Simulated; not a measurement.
Chalcopyrite CuGaS2, treated with LDA (PAW).

Numerical settings: plane-wave cutoff 520 eV, 10×10×10 k mesh, Fermi–Dirac smearing 0.01 eV, no spin polarisation, scalar-relativistic PAW data made under PBE.

Cell (measured lattice):

```cif
data_Cu2Ga2S4
_chemical_formula_sum 'Ga2 Cu2 S4'
_space_group_name_H-M_alt 'P 1'
_space_group_IT_number 1
_cell_length_a 6.46257
_cell_length_b 6.46257
_cell_length_c 6.46257
_cell_angle_alpha 131.085
_cell_angle_beta 131.085
_cell_angle_gamma 71.677
loop_
_space_group_symop_operation_xyz
  'x, y, z'
loop_
_atom_site_label
_atom_site_type_symbol
_atom_site_fract_x
_atom_site_fract_y
_atom_site_fract_z
_atom_site_occupancy
Ga1 Ga 0.50000 0.50000 0.00000 1
Ga2 Ga 0.25000 0.75000 0.50000 1
Cu1 Cu 0.00000 0.00000 0.00000 1
Cu2 Cu 0.75000 0.25000 0.50000 1
S1 S 0.87500 0.87867 0.50367 1
S2 S 0.12133 0.62500 0.99633 1
S3 S 0.37500 0.37133 0.49633 1
S4 S 0.62867 0.12500 0.00367 1
```

Q: Estimate the band gap that the calculation returns.

A: 
- band gap: 0.62 eV (direct)

Measured, for comparison: band gap 2.5 eV (temperature not stated, no zero-point or thermal correction, direct or pseudo-direct at Γ; as tabulated in Ghosh et al. (2024), arXiv:2401.16805).

Note: cell and atoms aren't relaxed at this level (largest force component 0.03 eV/Å, pressure -4.8 GPa).

Spin–orbit coupling is not included.

The program is a code for electronic structure.
